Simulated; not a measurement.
# H₂S with CS₂: structure and interaction energy

Aim: relax the pair, then compute its interaction energy with counterpoise at many levels, up to CCSD(T).

Method: PBE0-D4 structure, single points in def2-TZVPPD; program: unnamed code, Gaussian basis.

Levels: PBE-D4, revPBE-D4, BLYP-D4, r2SCAN-D4, B97M-V, PBE0-D4, B3LYP-D4, HSE06-D4, wB97X-V, wB97M-V, B2PLYP, Hartree-Fock, MP2, CCSD, CCSD(T). The reference is CCSD(T) extrapolated to the basis limit.

Cores are frozen in the correlated methods. B3LYP uses VWN-RPA correlation. B2PLYP carries no dispersion term here.

176 further runs of the same task are left out: 176 set aside as unsound or not needed. Runs told in other sessions of the task aren't counted.

### Step 1. Starting geometry

The pair, from a GFN2-xTB docking trial: 6 atoms, charge 0, spin multiplicity 1.

Atoms are counted from 1 here; the program's logs count them from 0.

Bond lengths: S1–H2 1.326 Å, S1–H3 1.327 Å, S4–C5 1.549 Å, C5–S6 1.550 Å. Angles: H2–S1–H3 92.4°, S4–C5–S6 178.0°.

Coordinates:

```xyz
6
charge 0, multiplicity 1
S    -0.5581   -0.1698   -1.9883
H     0.4546   -0.9321   -1.6006
H     0.0452    0.9378   -1.5745
S    -0.2826   -1.4455    1.9609
C     0.0021    0.0580    1.7231
S     0.3389    1.5517    1.4794
```

Atoms 1 to 3 are fragment A (H₂S), the rest fragment B (CS₂).

### Step 2. A first relaxation in a small basis

File pre/in.yaml:

```yaml
crystal:
  periodic: [false, false, false]
  atoms:
    - {symbol: S, position_ang: [-0.558100, -0.169800, -1.988300]}
    - {symbol: H, position_ang: [0.454600, -0.932100, -1.600600]}
    - {symbol: H, position_ang: [0.045200, 0.937800, -1.574500]}
    - {symbol: S, position_ang: [-0.282600, -1.445500, 1.960900]}
    - {symbol: C, position_ang: [0.002100, 0.058000, 1.723100]}
    - {symbol: S, position_ang: [0.338900, 1.551700, 1.479400]}
basis:
  gaussian: {orbitals: def2-SVP}
hamiltonian: {xc: pbe, dispersion: d4}
relax: {f_tol: 0.03, max_steps: 250}
```

The run is started by

```console
$ dft run in.yaml --threads 4 --pin off --events-out ev --progress --plain --max-ram 9574MiB
```

What it wrote, shortened:

```text
Functional definition: PBE
  name "PBE"
  cite "Perdew, Burke & Ernzerhof, Phys. Rev. Lett. 77, 3865 (1996) doi:10.1103/PhysRevLett.77.3865"
  parent pbe
[...]
889 factors; their error is unknown
[...]
mean field -33549.40629442 eV, -1232.9179407156 hartree, gradient 1.6e-5 eV, S^2 0.000000; 0 other end points of the search recorded, 0 dependent functions left out
[...]
reference -33549.40631812 eV, -1232.9179415866 hartree; 28, 28 occupied and 50, 50 virtual orbitals, 889 factors
relax step   1: F+E_penalty+E_count = -33549.56142084 eV  Δ(F+E_penalty+E_count) = +0.000e0 eV  max|allowed force component| = 1.188e0 eV/Å  Δτ_max = 0.0000 Å  (25 SCF iters, accepted)
[...]
reference -33549.47100364 eV, -1232.9203187355 hartree; 28, 28 occupied and 50, 50 virtual orbitals, 889 factors
Total energy: -33549.62586277 eV, -1232.9260097035 hartree
Atom 0 at    -0.502668    -0.185167    -2.088519 Å, force    -0.002535    -0.000590    -0.001711 eV/Å
Atom 1 at     0.478264    -1.003405    -1.620049 Å, force     0.002350    -0.000808     0.000352 eV/Å
Atom 2 at    -0.086312     0.828053    -1.279567 Å, force     0.000411     0.001229     0.003178 eV/Å
Atom 3 at    -0.322335    -1.401852     1.790980 Å, force     0.006580     0.006690    -0.002132 eV/Å
Atom 4 at     0.037689     0.118774     1.665458 Å, force    -0.010293     0.003722     0.001731 eV/Å
Atom 5 at     0.395463     1.643697     1.531697 Å, force     0.003488    -0.010242    -0.001416 eV/Å
Dipole moment:     0.180389    -0.002722     0.227772 e Å
```

Run time: 3 s. Hardware: 4 threads of Intel Xeon Platinum 8488C, shared host.

Relaxation path:

| step | energy from step 1 (eV) | largest force component (eV/Å) |
| --- | --- | --- |
| 1 | 0.0000 | 1.1877 |
| 2 | -0.0512 | 0.4684 |
| 3 | -0.0575 | 0.2844 |
| 4 | -0.0600 | 0.2107 |
| 5 | -0.0642 | 0.0065 |
| 6 | -0.0644 | 0.0328 |
| 7 | -0.0644 | 0.0103 |

Close pairs (by a distance rule), those that changed most:

| bond | before (Å) | after (Å) | change (Å) |
| --- | --- | --- | --- |
| S1–H2 | 1.326 | 1.361 | +0.035 |
| S1–H3 | 1.327 | 1.362 | +0.034 |
| C5–S6 | 1.550 | 1.572 | +0.022 |
| S4–C5 | 1.549 | 1.568 | +0.019 |

### Step 3. Relaxation at PBE0-D4

File relax/in.yaml:

```yaml
crystal:
  periodic: [false, false, false]
  atoms:
    - {symbol: S, position_ang: [-0.502668, -0.185167, -2.088519]}
    - {symbol: H, position_ang: [0.478264, -1.003405, -1.620049]}
    - {symbol: H, position_ang: [-0.086312, 0.828053, -1.279567]}
    - {symbol: S, position_ang: [-0.322335, -1.401852, 1.790980]}
    - {symbol: C, position_ang: [0.037689, 0.118774, 1.665458]}
    - {symbol: S, position_ang: [0.395463, 1.643697, 1.531697]}
basis:
  gaussian: {orbitals: def2-TZVP}
hamiltonian: {xc: pbe0, dispersion: d4}
relax: {f_tol: 0.005, max_steps: 200}
```

The run is started by

```console
$ dft run in.yaml --threads 4 --pin off --events-out ev --progress --plain --max-ram 9574MiB
```

What it wrote:

```text
Functional definition: PBE0
  name "PBE0"
  cite "Adamo & Barone, J. Chem. Phys. 110, 6158 (1999) doi:10.1063/1.478522"
[... 2 set-up lines as earlier in the session ...]
  parameter a = 0.25
  parameter kappa = 0.804
  parameter beta = 0.06672455060314922
  exchange = (1 - a)*pbe_x(kappa = kappa, mu = beta*pi^2/3) + a*exact_x
  correlation = pbe_c(beta = beta)
1081 factors; their error is unknown
mean field evaluation 1: about -33561.7747 eV, gradient 3.2e1 eV
mean field evaluation 2: about -33555.6255 eV, gradient 5.7e1 eV
mean field evaluation 4: about -33564.2418 eV, gradient 1.5e0 eV
mean field evaluation 8: about -33564.3217 eV, gradient 1.6e-1 eV
mean field evaluation 16: about -33564.3217 eV, gradient 2.2e-5 eV
mean field -33564.32173097 eV, -1233.4660728988 hartree, gradient 2.2e-5 eV, S^2 0.000000; 0 other end points of the search recorded, 0 dependent functions left out
the calculation of the forces begins
reference -33564.32175740 eV, -1233.4660738701 hartree; 28, 28 occupied and 126, 126 virtual orbitals, 1081 factors
relax step   1: F+E_penalty+E_count = -33564.45804030 eV  Δ(F+E_penalty+E_count) = +0.000e0 eV  max|allowed force component| = 1.150e0 eV/Å  Δτ_max = 0.0000 Å  (28 SCF iters, accepted)
these checks for a lower state are left out or cut short: starts, cluster_reference, orbital_swaps, neighbouring_geometries, increment
1081 factors; their error is unknown
mean field -33564.36467416 eV, -1233.4676510320 hartree, gradient 1.3e-5 eV, S^2 0.000000; 0 other end points of the search recorded, 0 dependent functions left out
the calculation of the forces begins
reference -33564.36470111 eV, -1233.4676520224 hartree; 28, 28 occupied and 126, 126 virtual orbitals, 1081 factors
relax step   2: F+E_penalty+E_count = -33564.48751039 eV  Δ(F+E_penalty+E_count) = -2.947e-2 eV  max|allowed force component| = 5.303e-1 eV/Å  Δτ_max = 0.1741 Å  (32 SCF iters, accepted)
these checks for a lower state are left out or cut short: starts, cluster_reference, orbital_swaps, neighbouring_geometries, increment
1081 factors; their error is unknown
mean field -33564.36913692 eV, -1233.4678150354 hartree, gradient 1.3e-5 eV, S^2 0.000000; 0 other end points of the search recorded, 0 dependent functions left out
the calculation of the forces begins
reference -33564.36916357 eV, -1233.4678160148 hartree; 28, 28 occupied and 126, 126 virtual orbitals, 1081 factors
relax step   3: F+E_penalty+E_count = -33564.49710376 eV  Δ(F+E_penalty+E_count) = -9.593e-3 eV  max|allowed force component| = 1.565e-2 eV/Å  Δτ_max = 0.0702 Å  (32 SCF iters, accepted)
[... from here on, the SCF cycles and remarks between the steps are left out ...]
relax step   4: F+E_penalty+E_count = -33564.49775615 eV  Δ(F+E_penalty+E_count) = -6.524e-4 eV  max|allowed force component| = 2.287e-2 eV/Å  Δτ_max = 0.0500 Å  (32 SCF iters, accepted)
relax step   5: F+E_penalty+E_count = -33564.49802207 eV  Δ(F+E_penalty+E_count) = -2.659e-4 eV  max|allowed force component| = 3.075e-2 eV/Å  Δτ_max = 0.0386 Å  (31 SCF iters, accepted)
relax step   6: F+E_penalty+E_count = -33564.49813932 eV  Δ(F+E_penalty+E_count) = -1.173e-4 eV  max|allowed force component| = 6.996e-2 eV/Å  Δτ_max = 0.0374 Å  (32 SCF iters, accepted)
relax step   7: F+E_penalty+E_count = -33564.49831434 eV  Δ(F+E_penalty+E_count) = -1.750e-4 eV  max|allowed force component| = 2.197e-2 eV/Å  Δτ_max = 0.0115 Å  (30 SCF iters, accepted)
relax step   8: F+E_penalty+E_count = -33564.49837526 eV  Δ(F+E_penalty+E_count) = -6.092e-5 eV  max|allowed force component| = 7.049e-3 eV/Å  Δτ_max = 0.0128 Å  (32 SCF iters, accepted)
relax step   9: F+E_penalty+E_count = -33564.49848482 eV  Δ(F+E_penalty+E_count) = -1.096e-4 eV  max|allowed force component| = 2.654e-2 eV/Å  Δτ_max = 0.0448 Å  (31 SCF iters, accepted)
relax step  10: F+E_penalty+E_count = -33564.49853243 eV  Δ(F+E_penalty+E_count) = -4.761e-5 eV  max|allowed force component| = 3.495e-2 eV/Å  Δτ_max = 0.0318 Å  (30 SCF iters, accepted)
relax step  11: F+E_penalty+E_count = -33564.49860822 eV  Δ(F+E_penalty+E_count) = -7.580e-5 eV  max|allowed force component| = 1.993e-2 eV/Å  Δτ_max = 0.0129 Å  (32 SCF iters, accepted)
relax step  12: F+E_penalty+E_count = -33564.49868185 eV  Δ(F+E_penalty+E_count) = -7.363e-5 eV  max|allowed force component| = 8.971e-3 eV/Å  Δτ_max = 0.0309 Å  (30 SCF iters, accepted)
relax step  13: F+E_penalty+E_count = -33564.49863577 eV  Δ(F+E_penalty+E_count) = +4.608e-5 eV  max|allowed force component| = 6.132e-2 eV/Å  Δτ_max = 0.0629 Å  (31 SCF iters, rejected (line search))
relax step  14: F+E_penalty+E_count = -33564.49701483 eV  Δ(F+E_penalty+E_count) = +1.667e-3 eV  max|allowed force component| = 3.240e-1 eV/Å  Δτ_max = 0.0109 Å  (32 SCF iters, rejected (line search))
relax step  15: F+E_penalty+E_count = -33564.49869925 eV  Δ(F+E_penalty+E_count) = -1.739e-5 eV  max|allowed force component| = 2.819e-3 eV/Å  Δτ_max = 0.0052 Å  (33 SCF iters, accepted)
relax step  16: F+E_penalty+E_count = -33564.49877115 eV  Δ(F+E_penalty+E_count) = -7.190e-5 eV  max|allowed force component| = 2.105e-2 eV/Å  Δτ_max = 0.0463 Å  (32 SCF iters, accepted)
relax step  17: F+E_penalty+E_count = -33564.49880442 eV  Δ(F+E_penalty+E_count) = -3.327e-5 eV  max|allowed force component| = 3.010e-2 eV/Å  Δτ_max = 0.0252 Å  (31 SCF iters, accepted)
relax step  18: F+E_penalty+E_count = -33564.49886716 eV  Δ(F+E_penalty+E_count) = -6.275e-5 eV  max|allowed force component| = 1.986e-2 eV/Å  Δτ_max = 0.0167 Å  (32 SCF iters, accepted)
relax step  19: F+E_penalty+E_count = -33564.49896318 eV  Δ(F+E_penalty+E_count) = -9.601e-5 eV  max|allowed force component| = 2.328e-2 eV/Å  Δτ_max = 0.0395 Å  (32 SCF iters, accepted)
relax step  20: F+E_penalty+E_count = -33564.49896518 eV  Δ(F+E_penalty+E_count) = -2.007e-6 eV  max|allowed force component| = 6.257e-2 eV/Å  Δτ_max = 0.0495 Å  (31 SCF iters, accepted)
relax step  21: F+E_penalty+E_count = -33564.49911853 eV  Δ(F+E_penalty+E_count) = -1.533e-4 eV  max|allowed force component| = 2.561e-2 eV/Å  Δτ_max = 0.0066 Å  (32 SCF iters, accepted)
relax step  22: F+E_penalty+E_count = -33564.49919839 eV  Δ(F+E_penalty+E_count) = -7.986e-5 eV  max|allowed force component| = 1.526e-3 eV/Å  Δτ_max = 0.0180 Å  (32 SCF iters, accepted)
relax step  23: F+E_penalty+E_count = -33564.49928683 eV  Δ(F+E_penalty+E_count) = -8.844e-5 eV  max|allowed force component| = 4.854e-2 eV/Å  Δτ_max = 0.0608 Å  (31 SCF iters, accepted)
relax step  24: F+E_penalty+E_count = -33564.49939827 eV  Δ(F+E_penalty+E_count) = -1.114e-4 eV  max|allowed force component| = 3.191e-2 eV/Å  Δτ_max = 0.0232 Å  (32 SCF iters, accepted)
relax step  25: F+E_penalty+E_count = -33564.49950413 eV  Δ(F+E_penalty+E_count) = -1.059e-4 eV  max|allowed force component| = 8.255e-3 eV/Å  Δτ_max = 0.0286 Å  (31 SCF iters, accepted)
relax step  26: F+E_penalty+E_count = -33564.49951871 eV  Δ(F+E_penalty+E_count) = -1.458e-5 eV  max|allowed force component| = 6.005e-2 eV/Å  Δτ_max = 0.0677 Å  (30 SCF iters, accepted)
relax step  27: F+E_penalty+E_count = -33564.49965015 eV  Δ(F+E_penalty+E_count) = -1.314e-4 eV  max|allowed force component| = 1.403e-2 eV/Å  Δτ_max = 0.0091 Å  (32 SCF iters, accepted)
relax step  28: F+E_penalty+E_count = -33564.49968399 eV  Δ(F+E_penalty+E_count) = -3.384e-5 eV  max|allowed force component| = 1.165e-3 eV/Å  Δτ_max = 0.0118 Å  (31 SCF iters, accepted)
relax step  29: F+E_penalty+E_count = -33564.49972649 eV  Δ(F+E_penalty+E_count) = -4.251e-5 eV  max|allowed force component| = 2.908e-2 eV/Å  Δτ_max = 0.0427 Å  (31 SCF iters, accepted)
relax step  30: F+E_penalty+E_count = -33564.49976695 eV  Δ(F+E_penalty+E_count) = -4.045e-5 eV  max|allowed force component| = 1.292e-2 eV/Å  Δτ_max = 0.0121 Å  (32 SCF iters, accepted)
relax step  31: F+E_penalty+E_count = -33564.49981935 eV  Δ(F+E_penalty+E_count) = -5.240e-5 eV  max|allowed force component| = 5.553e-3 eV/Å  Δτ_max = 0.0295 Å  (32 SCF iters, accepted)
relax step  32: F+E_penalty+E_count = -33564.49972492 eV  Δ(F+E_penalty+E_count) = +9.443e-5 eV  max|allowed force component| = 6.178e-2 eV/Å  Δτ_max = 0.0741 Å  (30 SCF iters, rejected (line search))
relax step  33: F+E_penalty+E_count = -33564.49985975 eV  Δ(F+E_penalty+E_count) = -4.040e-5 eV  max|allowed force component| = 1.016e-2 eV/Å  Δτ_max = 0.0327 Å  (32 SCF iters, accepted)
relax step  34: F+E_penalty+E_count = -33564.49957864 eV  Δ(F+E_penalty+E_count) = +2.811e-4 eV  max|allowed force component| = 8.088e-2 eV/Å  Δτ_max = 0.0844 Å  (30 SCF iters, rejected (line search))
relax step  35: F+E_penalty+E_count = -33564.49987086 eV  Δ(F+E_penalty+E_count) = -1.111e-5 eV  max|allowed force component| = 9.922e-3 eV/Å  Δτ_max = 0.0119 Å  (31 SCF iters, accepted)
relax step  36: F+E_penalty+E_count = -33564.49988029 eV  Δ(F+E_penalty+E_count) = -9.429e-6 eV  max|allowed force component| = 2.042e-2 eV/Å  Δτ_max = 0.0391 Å  (32 SCF iters, accepted)
relax step  37: F+E_penalty+E_count = -33564.49989192 eV  Δ(F+E_penalty+E_count) = -1.163e-5 eV  max|allowed force component| = 5.544e-3 eV/Å  Δτ_max = 0.0084 Å  (32 SCF iters, accepted)
these checks for a lower state are left out or cut short: starts, cluster_reference, orbital_swaps, neighbouring_geometries, increment
1081 factors; their error is unknown
mean field -33564.36958981 eV, -1233.4678316787 hartree, gradient 1.5e-5 eV, S^2 0.000000; 0 other end points of the search recorded, 0 dependent functions left out
the calculation of the forces begins
reference -33564.36961617 eV, -1233.4678326475 hartree; 28, 28 occupied and 126, 126 virtual orbitals, 1081 factors
relax step  38: F+E_penalty+E_count = -33564.49989680 eV  Δ(F+E_penalty+E_count) = -4.889e-6 eV  max|allowed force component| = 3.914e-3 eV/Å  Δτ_max = 0.0092 Å  (31 SCF iters, accepted)
1081 factors; their error is unknown
mean field evaluation 288: about -33564.3696 eV, gradient 2.3e-3 eV
mean field -33564.36958981 eV, -1233.4678316787 hartree, gradient 1.7e-5 eV, S^2 0.000000; 1 other end points of the search recorded, 0 dependent functions left out
the calculation of the forces begins
reference -33564.36961617 eV, -1233.4678326475 hartree; 28, 28 occupied and 126, 126 virtual orbitals, 1081 factors
Total energy: -33564.49992317 eV, -1233.4726213412 hartree
Atom 0 at    -0.122124    -0.129850    -2.309727 Å, force     0.000107     0.000419     0.002225 eV/Å
Atom 1 at    -0.102308    -1.042407    -1.326049 Å, force    -0.000118     0.002927    -0.001191 eV/Å
Atom 2 at    -0.049455     0.886572    -1.436555 Å, force     0.000015    -0.003365    -0.001053 eV/Å
Atom 3 at    -0.052616    -1.443500     1.783326 Å, force    -0.000165     0.002957     0.001820 eV/Å
Atom 4 at     0.091334     0.095418     1.693260 Å, force     0.000979    -0.001028    -0.003914 eV/Å
Atom 5 at     0.235269     1.633867     1.595745 Å, force    -0.000818    -0.001908     0.002114 eV/Å
Dipole moment:     0.015298     0.016759     0.298551 e Å
```

Wall time 44 s (4 threads of Intel Xeon Platinum 8488C, shared host).

The steps of the relaxation: (not every step is listed)

| step | energy from step 1 (eV) | largest force component (eV/Å) |
| --- | --- | --- |
| 1 | 0.0000 | 1.1497 |
| 2 | -0.0295 | 0.5303 |
| 3 | -0.0391 | 0.0157 |
| 4 | -0.0397 | 0.0229 |
| 5 | -0.0400 | 0.0308 |
| 6 | -0.0401 | 0.0700 |
| 7 | -0.0403 | 0.0220 |
| 8 | -0.0403 | 0.0070 |
| 9 | -0.0404 | 0.0265 |
| 11 | -0.0406 | 0.0199 |
| 13 | -0.0406 | 0.0613 |
| 15 | -0.0407 | 0.0028 |
| 17 | -0.0408 | 0.0301 |
| 19 | -0.0409 | 0.0233 |
| 21 | -0.0411 | 0.0256 |
| 23 | -0.0412 | 0.0485 |
| 25 | -0.0415 | 0.0083 |
| 27 | -0.0416 | 0.0140 |
| 29 | -0.0417 | 0.0291 |
| 31 | -0.0418 | 0.0056 |
| 33 | -0.0418 | 0.0102 |
| 34 | -0.0415 | 0.0809 |
| 35 | -0.0418 | 0.0099 |
| 36 | -0.0418 | 0.0204 |
| 37 | -0.0419 | 0.0055 |
| 38 | -0.0419 | 0.0039 |

Distances of close pairs at the start and the end, largest changes first:

| bond | before (Å) | after (Å) | change (Å) |
| --- | --- | --- | --- |
| C5–S6 | 1.572 | 1.548 | -0.024 |
| S1–H3 | 1.362 | 1.342 | -0.020 |
| S4–C5 | 1.568 | 1.548 | -0.019 |
| S1–H2 | 1.361 | 1.342 | -0.019 |

The shortest distance between the fragments is H2–S4, 3.14 Å; measured against covalent radii the tightest is S1–S4, 4.30 Å.

Counterpoise needs three runs a level at this geometry: the pair (ab), and each fragment in the basis of the whole pair, with ghost atoms in place of the other (a, b).

### Step 4. PBE-D4/def2-TZVPPD

File ab/in.yaml:

```yaml
crystal:
  periodic: [false, false, false]
  atoms:
    - {symbol: S, position_ang: [-0.122124, -0.129850, -2.309727]}
    - {symbol: H, position_ang: [-0.102308, -1.042407, -1.326049]}
    - {symbol: H, position_ang: [-0.049455, 0.886572, -1.436555]}
    - {symbol: S, position_ang: [-0.052616, -1.443500, 1.783326]}
    - {symbol: C, position_ang: [0.091334, 0.095418, 1.693260]}
    - {symbol: S, position_ang: [0.235269, 1.633867, 1.595745]}
basis:
  gaussian: {orbitals: "def2-TZVPPD.json"}
hamiltonian: {xc: pbe, dispersion: d4}
```

File a/in.yaml:

```yaml
crystal:
  periodic: [false, false, false]
  atoms:
    - {symbol: S, position_ang: [-0.122124, -0.129850, -2.309727]}
    - {symbol: H, position_ang: [-0.102308, -1.042407, -1.326049]}
    - {symbol: H, position_ang: [-0.049455, 0.886572, -1.436555]}
basis:
  gaussian:
    orbitals: "def2-TZVPPD.json"
    ghost_atoms:
      - {symbol: S, position_ang: [-0.052616, -1.443500, 1.783326]}
      - {symbol: C, position_ang: [0.091334, 0.095418, 1.693260]}
      - {symbol: S, position_ang: [0.235269, 1.633867, 1.595745]}
hamiltonian: {xc: pbe, dispersion: d4}
```

File b/in.yaml:

```yaml
crystal:
  periodic: [false, false, false]
  atoms:
    - {symbol: S, position_ang: [-0.052616, -1.443500, 1.783326]}
    - {symbol: C, position_ang: [0.091334, 0.095418, 1.693260]}
    - {symbol: S, position_ang: [0.235269, 1.633867, 1.595745]}
basis:
  gaussian:
    orbitals: "def2-TZVPPD.json"
    ghost_atoms:
      - {symbol: S, position_ang: [-0.122124, -0.129850, -2.309727]}
      - {symbol: H, position_ang: [-0.102308, -1.042407, -1.326049]}
      - {symbol: H, position_ang: [-0.049455, 0.886572, -1.436555]}
hamiltonian: {xc: pbe, dispersion: d4}
```

The basis file named in the input lies beside it (Basis Set Exchange, JSON).

Each run has its own folder and the same command.

The run is started by

```console
$ dft run in.yaml --threads 4 --pin off --events-out ev --progress --plain --max-ram 9574MiB
```

Log of ab, shortened:

```text
[... 4 set-up lines as earlier in the session ...]
[...]
1246 factors; their error is unknown
[...]
mean field -33562.11188581 eV, -1233.3848625870 hartree, gradient 5.6e-5 eV, S^2 0.000000; 0 other end points of the search recorded, 0 dependent functions left out
reference -33562.11195855 eV, -1233.3848652601 hartree; 28, 28 occupied and 196, 196 virtual orbitals, 1246 factors
Total energy: -33562.25997594 eV, -1233.3903047989 hartree
```

Output in a, shortened:

```text
[... 4 set-up lines as earlier in the session ...]
[...]
1222 factors; their error is unknown
[...]
mean field -10863.58274000 eV, -399.2293020943 hartree, gradient 4.6e-5 eV, S^2 0.000000; 0 other end points of the search recorded, 0 dependent functions left out
reference -10863.58278933 eV, -399.2293039069 hartree; 9, 9 occupied and 215, 215 virtual orbitals, 1222 factors
Total energy: -10863.59782904 eV, -399.2298566062 hartree
```

Log of b, shortened:

```text
[... 4 set-up lines as earlier in the session ...]
[...]
1229 factors; their error is unknown
[...]
mean field -22698.50862526 eV, -834.1548063767 hartree, gradient 3.5e-5 eV, S^2 0.000000; 0 other end points of the search recorded, 0 dependent functions left out
reference -22698.50868807 eV, -834.1548086848 hartree; 19, 19 occupied and 205, 205 virtual orbitals, 1229 factors
Total energy: -22698.58576904 eV, -834.1576413580 hartree
```

Times: 1.1 s (ab), 0.9 s (a), 1.1 s (b) on 4 threads of Intel Xeon Platinum 8488C, shared host.

Interaction energy, ab − a − b: -1.76 kcal/mol.

### Step 5. r2SCAN-D4/def2-TZVPPD

Each input of step 4 (ab, a, b) changes in the same lines:

```diff
-hamiltonian: {xc: pbe, dispersion: d4}
+hamiltonian: {xc: r2scan, dispersion: d4}
```

One command serves all of them, each in its own folder.

The run is started by

```console
$ dft run in.yaml --threads 4 --pin off --events-out ev --progress --plain --max-ram 9574MiB
```

ab printed, shortened:

```text
Functional definition: r2SCAN
  name "r2SCAN"
  cite "Furness, Kaplan, Ning, Perdew & Sun, J. Phys. Chem. Lett. 11, 8208 (2020) doi:10.1021/acs.jpclett.0c02405"
  cite "Furness, Kaplan, Ning, Perdew & Sun, J. Phys. Chem. Lett. 11, 9248 (2020) doi:10.1021/acs.jpclett.0c03077"
  parent r2scan
[...]
1246 factors; their error is unknown
[...]
mean field -33574.43835473 eV, -1233.8378519648 hartree, gradient 5.2e-5 eV, S^2 0.000000; 0 other end points of the search recorded, 0 dependent functions left out
reference -33574.43838097 eV, -1233.8378529290 hartree; 28, 28 occupied and 196, 196 virtual orbitals, 1246 factors
Total energy: -33574.47789182 eV, -1233.8393049260 hartree
```

a printed, shortened:

```text
[... 5 set-up lines as earlier in the session ...]
[...]
1222 factors; their error is unknown
[...]
mean field -10867.55110140 eV, -399.3751366856 hartree, gradient 8.2e-5 eV, S^2 0.000000; 0 other end points of the search recorded, 0 dependent functions left out
reference -10867.55111835 eV, -399.3751373088 hartree; 9, 9 occupied and 215, 215 virtual orbitals, 1222 factors
Total energy: -10867.55446726 eV, -399.3752603789 hartree
```

Log of b, shortened:

```text
[... 5 set-up lines as earlier in the session ...]
[...]
1229 factors; their error is unknown
[...]
mean field -22706.85115305 eV, -834.4613886180 hartree, gradient 2.1e-5 eV, S^2 0.000000; 0 other end points of the search recorded, 0 dependent functions left out
reference -22706.85117509 eV, -834.4613894280 hartree; 19, 19 occupied and 205, 205 virtual orbitals, 1229 factors
Total energy: -22706.86718836 eV, -834.4619779048 hartree
```

Wall times: 2.1 s (ab), 1.4 s (a), 1.6 s (b) on 4 threads of Intel Xeon Platinum 8488C, shared host.

E(ab) − E(a) − E(b) = -1.30 kcal/mol.

(Part 1 of 4 ends here.)
